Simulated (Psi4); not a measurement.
# C6H6 (fulvene): B3LYP/def2-SVP

Aim: the vertical ionisation energy of C6H6 (fulvene) at B3LYP/def2-SVP, from 2 runs. The job is set up through a Python script.

The calculation is run with Psi4 1.11.

2 further runs of the same task are left out: 2 set aside as unsound or not needed.

**What was measured.**

NIST CCCBDB quotes, for the gas: dipole moment 0.42 D.

The runs below are set against these values where they give the same quantity.

### Step 1. The system as given

C6H6 has 12 atoms, charge 0, and is taken as a singlet. SMILES: `C=C1C=CC=C1`. The shape is that of a PBE0-D4/def2-TZVP optimisation.

Bond lengths: C1–C2 1.336 Å, C2–C3 1.465 Å, C3–C4 1.346 Å, C4–C5 1.466 Å, C2–C6 1.465 Å, C5–C6 1.346 Å, C1–H7 1.084 Å, C1–H8 1.084 Å, C3–H9 1.081 Å, C4–H10 1.082 Å, C5–H11 1.082 Å, C6–H12 1.081 Å. Some angles: C1–C2–C3 126.8°, C1–C2–C6 126.8°, C3–C2–C6 106.3°, C2–C3–C4 107.8°, C3–C4–C5 109.0°, C4–C5–C6 109.0°, C2–C6–C5 107.8°, C2–C1–H7 121.3°, C2–C1–H8 121.3°, C2–C3–H9 124.6°.

### Step 2. Energy and gradient at B3LYP/def2-SVP

Input file c6h6.xyz:

```xyz
12
C6H6
C     -0.818100    -1.597600     0.906600
C     -0.269900    -0.537800     0.305500
C      0.652900     0.430400     0.902600
C      0.964800     1.337500    -0.041700
C      0.261500     0.997400    -1.282700
C     -0.471600    -0.113400    -1.081700
H     -1.493400    -2.259800     0.376500
H     -0.605400    -1.830200     1.944100
H      1.002400     0.394600     1.924400
H      1.624900     2.186300     0.076600
H      0.333200     1.561600    -2.202900
H     -1.104400    -0.624200    -1.793300
```

Input file run.py:

```python
import psi4

psi4.set_memory(1600000000)
psi4.set_num_threads(1)
psi4.core.set_output_file('c6h6.out', False)

with open('c6h6.xyz') as f:
    atoms = ''.join(f.readlines()[2:])
m = psi4.geometry('0 1\n' + atoms + 'symmetry c1')

psi4.set_options({
    'reference': 'rks',
    'puream': True,
    'e_convergence': 1e-09,
    'd_convergence': 1e-08,
    'scf_type': 'pk',
    'dft_radial_points': 99,
    'dft_spherical_points': 590,
})

E, wfn = psi4.gradient("b3lyp/def2-SVP", molecule=m, return_wfn=True)
psi4.oeprop(wfn, "LOWDIN_CHARGES", "MAYER_INDICES", "QUADRUPOLE")
print('gradient / Eh bohr^-1')
print(E.np.round(6))
print(f'energy = {wfn.energy():.10f} Eh')
for k, v in sorted(psi4.core.scalar_variables().items()):
    print(f'{k:45s} {v:18.10f}')
```

The run is started by

```sh
$ python run.py
```

c6h6.out, cut to the lines that bear on the results:

```text
[...]
  Running in c1 symmetry.
[...]
  Nuclear repulsion =  201.663546874712381
[...]
  Multiplicity = 1
[...]
  Nalpha       = 21
  Nbeta        = 21
[...]
    Number of basis functions: 114
[...]
   @RKS iter   1:  -231.62722178549370    7.45793e-03   7.00383e-03 DIIS/ADIIS
[...]
   @RKS iter  11:  -232.02535344602265   -3.74882e-11   9.97331e-09 DIIS
[...]
    Orbital Energies [Eh]
    ---------------------
    Doubly Occupied:
       1A    -10.206175     2A    -10.196770     3A    -10.184100
       4A    -10.183998     5A    -10.177444     6A    -10.177432
       7A     -0.862278     8A     -0.753481     9A     -0.701672
      10A     -0.627024    11A     -0.540628    12A     -0.528448
      13A     -0.504264    14A     -0.441825    15A     -0.402401
      16A     -0.397288    17A     -0.375033    18A     -0.370177
      19A     -0.348056    20A     -0.263981    21A     -0.222878
[...]
  @RKS Final Energy:  -232.02535344602265
   => Energetics <=
    Nuclear Repulsion Energy =            201.6635468747123809
    One-Electron Energy =                -710.2339029854684895
    Two-Electron Energy =                 304.6530977415256416
    DFT Exchange-Correlation Energy =     -28.1080950767921465
    Empirical Dispersion Energy =           0.0000000000000000
    VV10 Nonlocal Energy =                  0.0000000000000000
    Total Energy =                       -232.0253534460226206
[...]
  -Total Gradient:
     Atom            X                  Y                   Z
    ------   -----------------  -----------------  -----------------
       1        0.002750502817     0.005354686974    -0.003082303675
       2       -0.001130653805    -0.002103051319     0.001137343634
       3       -0.000029222355     0.002780939282    -0.005623319367
       4       -0.002619778525    -0.005458576784     0.003641054335
       5       -0.003200208641    -0.005760886246     0.002694540737
       6        0.004011626078     0.004754646595     0.001491825417
       7        0.004239058269     0.004273745976     0.003057338787
       8       -0.001140198924     0.001654909980    -0.006371736696
       9       -0.002197292300     0.000223155274    -0.006402849823
      10       -0.004120878109    -0.005327174195    -0.000674001286
      11       -0.000482193346    -0.003562339470     0.005716816599
      12        0.003919796884     0.003171028676     0.004414666480
[...]
 Multipole Moments:
 ------------------------------------------------------------------------------------
     Multipole            Electronic (a.u.)      Nuclear  (a.u.)        Total (a.u.)
 ------------------------------------------------------------------------------------
 L = 1.  Multiply by 2.5417464519 to convert [e a0] to [Debye]
 Dipole X            :          0.3861888           -0.4862972           -0.1001085
 Dipole Y            :          0.7474450           -0.9411144           -0.1936694
 Dipole Z            :         -0.4236532            0.5334308            0.1097776
 Magnitude           :                                                    0.2440915
 L = 2.  Multiply by 1.3450342976 to convert [e a0^2] to [Debye ang]
 Quadrupole XX       :       -105.0124310           78.0192084          -26.9932226
 Quadrupole XY       :       -103.0873872          105.5966408            2.5092535
[...]
```

Standard output:

```text
gradient / Eh bohr^-1
[[ 2.751e-03  5.355e-03 -3.082e-03]
 [-1.131e-03 -2.103e-03  1.137e-03]
 [-2.900e-05  2.781e-03 -5.623e-03]
 [-2.620e-03 -5.459e-03  3.641e-03]
 [-3.200e-03 -5.761e-03  2.695e-03]
 [ 4.012e-03  4.755e-03  1.492e-03]
 [ 4.239e-03  4.274e-03  3.057e-03]
 [-1.140e-03  1.655e-03 -6.372e-03]
 [-2.197e-03  2.230e-04 -6.403e-03]
 [-4.121e-03 -5.327e-03 -6.740e-04]
 [-4.820e-04 -3.562e-03  5.717e-03]
 [ 3.920e-03  3.171e-03  4.415e-03]]
energy = -232.0253534460 Eh
CURRENT ENERGY                                   -232.0253534460
CURRENT REFERENCE ENERGY                         -232.0253534460
DD SOLVATION ENERGY                                 0.0000000000
DFT FUNCTIONAL TOTAL ENERGY                      -232.0253534460
DFT TOTAL ENERGY                                 -232.0253534460
DFT VV10 ENERGY                                     0.0000000000
DFT XC ENERGY                                     -28.1080950768
GRID ELECTRONS ALPHA                               20.9999993536
GRID ELECTRONS BETA                                20.9999993536
GRID ELECTRONS TOTAL                               41.9999987073
NUCLEAR REPULSION ENERGY                          201.6635468747
ONE-ELECTRON ENERGY                              -710.2339029855
PCM POLARIZATION ENERGY                             0.0000000000
PE ENERGY                                           0.0000000000
SCF ITERATION ENERGY                             -232.0253534460
SCF ITERATIONS                                     11.0000000000
SCF TOTAL ENERGY                                 -232.0253534460
TWO-ELECTRON ENERGY                               304.6530977415
XC GRID RADIAL POINTS                              99.0000000000
XC GRID SPHERICAL POINTS                          590.0000000000
XC GRID TOTAL POINTS                           653121.0000000000
```

Run time: 45 s. Hardware: 1 thread of Intel Xeon Platinum 8488C (Sapphire Rapids), shared host; peak memory 0.69 GiB.

### Step 3. The doublet cation: a single-point energy at UB3LYP/def2-SVP

c6h6.xyz is that of step 2.

Input file run.py:

```python
import psi4

psi4.set_memory(1600000000)
psi4.set_num_threads(1)
psi4.core.set_output_file('c6h6.out', False)

with open('c6h6.xyz') as f:
    atoms = ''.join(f.readlines()[2:])
m = psi4.geometry('1 2\n' + atoms + 'symmetry c1')

psi4.set_options({
    'basis': 'def2-SVP',
    'reference': 'uks',
    'puream': True,
    'e_convergence': 1e-09,
    'd_convergence': 1e-08,
    'scf_type': 'pk',
    'dft_radial_points': 99,
    'dft_spherical_points': 590,
    'maxiter': 200,
})

energy_value = psi4.energy('b3lyp', molecule=m)
print('E =', round(energy_value, 9))
for k, v in sorted(psi4.core.scalar_variables().items()):
    print(f'{k:45s} {v:18.10f}')
```

The run is started by

```sh
$ python run.py
```

c6h6.out, cut to the lines that bear on the results:

```text
[...]
  Running in c1 symmetry.
[...]
  Nuclear repulsion =  201.663546874712381
[...]
  Multiplicity = 2
[...]
  Nalpha       = 21
  Nbeta        = 20
[...]
    Number of basis functions: 114
[...]
   @UKS iter   1:  -231.50624105872208    1.28439e-01   5.18010e-03 DIIS/ADIIS
[...]
   @UKS iter  16:  -231.71991231377027   -3.18323e-12   5.44300e-09 DIIS
[...]
   @S^2 Observed:                7.591979308E-01
[...]
    Orbital Energies [Eh]
    ---------------------
    Alpha Occupied:
       1A    -10.446287     2A    -10.446275     3A    -10.430150
       4A    -10.430042     5A    -10.416826     6A    -10.413320
       7A     -1.114767     8A     -0.973399     9A     -0.960419
      10A     -0.849767    11A     -0.772852    12A     -0.768108
      13A     -0.718895    14A     -0.649169    15A     -0.641787
      16A     -0.628061    17A     -0.623982    18A     -0.600736
      19A     -0.570801    20A     -0.489390    21A     -0.482603
    Alpha Virtual:
      22A     -0.299037    23A     -0.169010    24A     -0.130192
      25A     -0.100937    26A     -0.075465    27A     -0.074116
[...]
  @UKS Final Energy:  -231.71991231377027
   => Energetics <=
    Nuclear Repulsion Energy =            201.6635468747123809
    One-Electron Energy =                -700.4800108335198274
    Two-Electron Energy =                 294.9618693563987790
    DFT Exchange-Correlation Energy =     -27.8653177113615591
    Empirical Dispersion Energy =           0.0000000000000000
    VV10 Nonlocal Energy =                  0.0000000000000000
    Total Energy =                       -231.7199123137702372
[...]
 Multipole Moments:
 ------------------------------------------------------------------------------------
     Multipole            Electronic (a.u.)      Nuclear  (a.u.)        Total (a.u.)
 ------------------------------------------------------------------------------------
 L = 1.  Multiply by 2.5417464519 to convert [e a0] to [Debye]
 Dipole X            :          0.4636291           -0.4862972           -0.0226681
 Dipole Y            :          0.8969116           -0.9411144           -0.0442028
 Dipole Z            :         -0.5084433            0.5334308            0.0249874
 Magnitude           :                                                    0.0556066
[...]
```

The script printed:

```text
E = -231.719912314
CURRENT ENERGY                                   -231.7199123138
CURRENT REFERENCE ENERGY                         -231.7199123138
DD SOLVATION ENERGY                                 0.0000000000
DFT FUNCTIONAL TOTAL ENERGY                      -231.7199123138
DFT TOTAL ENERGY                                 -231.7199123138
DFT VV10 ENERGY                                     0.0000000000
DFT XC ENERGY                                     -27.8653177114
GRID ELECTRONS ALPHA                               20.9999994552
GRID ELECTRONS BETA                                19.9999992169
GRID ELECTRONS TOTAL                               40.9999986721
NUCLEAR REPULSION ENERGY                          201.6635468747
ONE-ELECTRON ENERGY                              -700.4800108335
PCM POLARIZATION ENERGY                             0.0000000000
PE ENERGY                                           0.0000000000
SCF ITERATION ENERGY                             -231.7199123138
SCF ITERATIONS                                     16.0000000000
SCF TOTAL ENERGY                                 -231.7199123138
TWO-ELECTRON ENERGY                               294.9618693564
XC GRID RADIAL POINTS                              99.0000000000
XC GRID SPHERICAL POINTS                          590.0000000000
XC GRID TOTAL POINTS                           653121.0000000000
```

Wall time 69 s (1 thread of Intel Xeon Platinum 8488C (Sapphire Rapids), shared host); peak memory 0.7 GiB.

### Step 4. Summary of results

Level: B3LYP/def2-SVP.

| quantity | value |
| --- | --- |
| singlet C6H6: total energy | -232.02535 Eh |
| singlet C6H6: dipole moment | 0.62 D |
| singlet C6H6: HOMO energy | -6.06 eV |
| singlet C6H6: LUMO energy | -1.94 eV |
| singlet C6H6: HOMO–LUMO gap | 4.12 eV |
| singlet C6H6: largest force on an atom | 0.366 eV/Å |
| doublet cation: total energy | -231.71991 Eh |
| doublet cation: HOMO energy (highest over α and β) | -13.01 eV |
| doublet cation: LUMO energy (lowest over α and β) | -10.55 eV |
| doublet cation: ⟨S²⟩ | 0.759 |
| vertical ionisation energy (to the doublet cation) | 8.311 eV |

Removing an electron at fixed nuclei costs 8.31 eV (192 kcal/mol). The largest force (singlet C6H6) is 0.37 eV/Å: the shape isn't a stationary point for this species at this level. −ε(HOMO) before ionisation, 6.06 eV, is 2.25 eV below this ionisation energy. At B3LYP/def2-SVP: Experiment gives 0.42 D for the dipole moment (NIST CCCBDB), so the computed value is 0.20 D (48 %) too high.
